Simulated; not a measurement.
# AlB− (quartet): trial inputs and their diagnosis at distance B1–Al2 = 1.623 Å

2 inputs are run for AlB− (quartet) as typed; the log has to tell whether the result can be used and what must change.

Program: an electronic-structure code, Gaussian basis. Level of theory: the settings change from run to run. These are calculated values, not measurements.

20 further runs of the same task are left out: 2 for a mislabelled method, 16 that didn't finish, 2 set aside as unsound or not needed.

## Step 1: The system

The geometry derives from a PBE0/def2-TZVPD stationary point (not a proven minimum). One bond is set to the value named and the two fragments are kept rigid.

2 atoms, charge -1, spin multiplicity 4.

Atoms are counted from 1 here; the program's logs count them from 0.

Bond lengths: B1–Al2 1.623 Å.

## Step 2: Input 1

in.yaml reads:

```yaml
crystal:
  periodic: [false, false, false]
  atoms:
    - {symbol: B, position_ang: [0.000000, 0.000000, 0.000000]}
    - {symbol: Al, position_ang: [0.000000, 0.000000, 1.623000]}
basis:
  gaussian: {orbitals: def2-SVP}
total_charge: -1
magnetization: {spin_polarized: false, initial_magnetization: 3}
correlation: {active_space: {ras: {orbitals: [2, 3, 21], electrons: 4, max_holes: 2, max_particles: 2}, fixed_orbitals: true}}
scf: {lower_state_search: light}
```

The run is started by

```bash
dft run in.yaml --threads 1 --pin off --events-out ev --progress --plain --max-ram 2393MiB
```

The program printed:

```text
Functional definition: HF
  name "HF"
  cite "Fock, Z. Phys. 61, 126 (1930) doi:10.1007/BF01340294"
  parent pbe
  exchange = exact_x
  correlation = 0
302 factors; integrals over basis functions are off by at most 1.2e-3 eV
mean field evaluation 1: about -7244.6665 eV, gradient 9.5e0 eV
mean field evaluation 2: about -7244.6868 eV, gradient 9.5e0 eV
mean field evaluation 4: about -7245.9981 eV, gradient 2.5e0 eV
mean field evaluation 8: about -7246.2591 eV, gradient 1.0e0 eV
mean field evaluation 16: about -7246.2964 eV, gradient 3.1e-5 eV
mean field evaluation 32: about -7244.0807 eV, gradient 4.3e0 eV
mean field evaluation 64: about -7245.0027 eV, gradient 5.8e-4 eV
mean field -7246.29636154 eV, -266.2964795705 hartree, gradient 2.4e-6 eV, S^2 3.750000; 6 other end points of the search recorded, 0 dependent functions left out
reference -7246.29636154 eV, -266.2964795705 hartree; 11, 8 occupied and 21, 24 virtual orbitals, 302 factors
Error: 4 electrons in 26 orbitals form no window around the highest filled level of the reference
```

Wall time 0.3 s (1 thread of Arm Neoverse V1, shared host).

What is wrong: The run stopped with an error. The electron count of the restricted space is wrong. Cure: count the correlated electrons again.

## Step 3: Input 2

in.yaml reads:

```yaml
crystal:
  periodic: [false, false, false]
  atoms:
    - {symbol: B, position_ang: [0.000000, 0.000000, 0.000000]}
    - {symbol: Al, position_ang: [0.000000, 0.000000, 1.623000]}
basis:
  gaussian: {orbitals: 6-31G}
total_charge: -1
magnetization: {spin_polarized: false, initial_magnetization: 3}
correlation: {active_space: {window: {electrons: 6, orbitals: 5}}}
scf: {lower_state_search: full}
```

Same command.

The program printed:

```text
Functional definition: HF
  name "HF"
  cite "Fock, Z. Phys. 61, 126 (1930) doi:10.1007/BF01340294"
  parent pbe
  exchange = exact_x
  correlation = 0
264 factors; integrals over basis functions are off by at most 8.7e-5 eV
mean field evaluation 1: about -7245.7687 eV, gradient 1.1e1 eV
mean field evaluation 2: about -7245.7991 eV, gradient 1.1e1 eV
mean field evaluation 4: about -7247.5035 eV, gradient 2.9e0 eV
mean field evaluation 8: about -7247.9179 eV, gradient 7.0e-1 eV
mean field evaluation 16: about -7247.9352 eV, gradient 2.9e-6 eV
mean field evaluation 32: about -7247.5617 eV, gradient 5.0e0 eV
mean field evaluation 64: about -7246.7895 eV, gradient 5.3e-3 eV
mean field evaluation 96: about -7247.7355 eV, gradient 1.6e0 eV
mean field evaluation 128: about -7247.9352 eV, gradient 1.5e-6 eV
mean field evaluation 160: about -7247.9352 eV, gradient 3.3e-5 eV
mean field -7247.93515902 eV, -266.3567042670 hartree, gradient 2.9e-6 eV, S^2 3.750000; 11 other end points of the search recorded, 0 dependent functions left out
reference -7247.93515902 eV, -266.3567042670 hartree; 11, 8 occupied and 11, 14 virtual orbitals, 264 factors
Error: 6 electrons in 5 orbitals form no window around the highest filled level of the reference
```

Wall time 0.3 s (1 thread of Arm Neoverse V1, shared host).

What is wrong: The run stopped with an error. The active window can't be built from these electrons and orbitals. To mend it, choose counts that fit the spin, the electrons and the basis.

## Step 4: How the runs ended

| input | level | ended | cause | time |
| --- | --- | --- | --- | --- |
| 1 | CISD/def2-SVP | stopped by an error | the electron count of the restricted space is wrong | 0.3 s |
| 2 | CASSCF(6,5)/6-31G | stopped by an error | the active window can't be built from these electrons and orbitals | 0.3 s |

2 stopped by an error.
